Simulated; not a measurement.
## CdGa₂Se₄: computed property card

CdGa$_{2}$Se$_{4}$:
```xyz
7
Lattice="-2.8626 2.8626 5.3923 2.8626 -2.8626 5.3923 2.8626 2.8626 -5.3923" Properties=species:S:1:pos:R:3 pbc="T T T"
Cd     0.0000     0.0000     0.0000
Ga     2.8626     0.0000     2.6962
Ga     0.0000     0.0000     5.3923
Se     1.4629     4.1390     1.5084
Se     1.2763     1.3997     3.8839
Se     1.3997    -1.2763     6.9007
Se     1.5863     1.4629    -1.5084
```

Space group I-4 (No. 82); conventional cell a = 5.7253 Å, b = 5.7253 Å, c = 10.7846 Å, α = 90.00°, β = 90.00°, γ = 90.00°.

Method: DFT-PBEsol with PAW potentials. The cell and atoms are relaxed at this level. Other levels are named where they apply.

### Cell and energy

- Volume per atom: 25.25 Å³
- Density: 5.33 g/cm³
- Formation energy from the elements (no fitted shifts): -0.59 eV/atom

### Electronic structure

- Band gap: 1.37 eV (direct)
- Valence-band maximum: at Γ
- Conduction-band minimum: at Γ
- Electron effective mass: 0.11, 0.11, 0.18 mₑ (principal values)
- Electron effective mass with spin–orbit coupling: 0.11, 0.11, 0.18 mₑ (principal values)
- Hole effective mass, band 1 of 2 at the edge: 0.83 along x, 0.64 along z (mₑ)
- Hole effective mass, band 2 of 2 at the edge: 0.12 along x, 0.64 along z (mₑ)
- Hole effective mass with spin–orbit coupling: 0.19, 0.19, 0.60 mₑ (principal values)
- HSE06 gap on the PBEsol cell: 2.40 eV
- Gap with spin–orbit coupling: 1.23 eV

### Mechanics

- Bulk modulus (Birch–Murnaghan fit) = 36.8 GPa
- Pressure derivative B′ = 4.9

### Dielectric response

- Electronic dielectric constant ε∞ (DFPT): 7.79 (xx = yy), 7.82 (zz)
- Born charges (a third of the trace): Cd +2.22, Ga +2.58 to +2.63, Se -1.86 e

### Charges

- Bader charges = Cd +0.67, Ga +0.94, Se -0.64 e

Measured values beside these (the calculation is for a static lattice, so differences also hold thermal and zero-point effects unless the basis says static lattice):

| quantity | measured | PBEsol | basis and source |
|---|---|---|---|
| gap (eV) | 2.43 | 1.37 (1.23 with spin–orbit coupling); HSE06 2.40 | temperature not stated; as given in Sangtae Kim, Miso Lee, Changho Hong et al., Scientific Data (2020), doi:10.1038/s41597-020-00723-8 |

The workflow started from a Materials Project entry (that database holds measured and hypothetical structures alike); the Crystallography Open Database files this formula in space group No. 82, but the cells were not matched. Whether it is the stable phase at ambient conditions was not checked. The PBEsol relaxation kept the symmetry of its start; whether a distortion lowers the energy is not shown. The references are the lowest solids computed at this level, not always the standard phases. Scalar-relativistic: spin–orbit coupling is off unless named, which matters more the heavier the elements.

Potentials: the later of the program's two PAW sets.
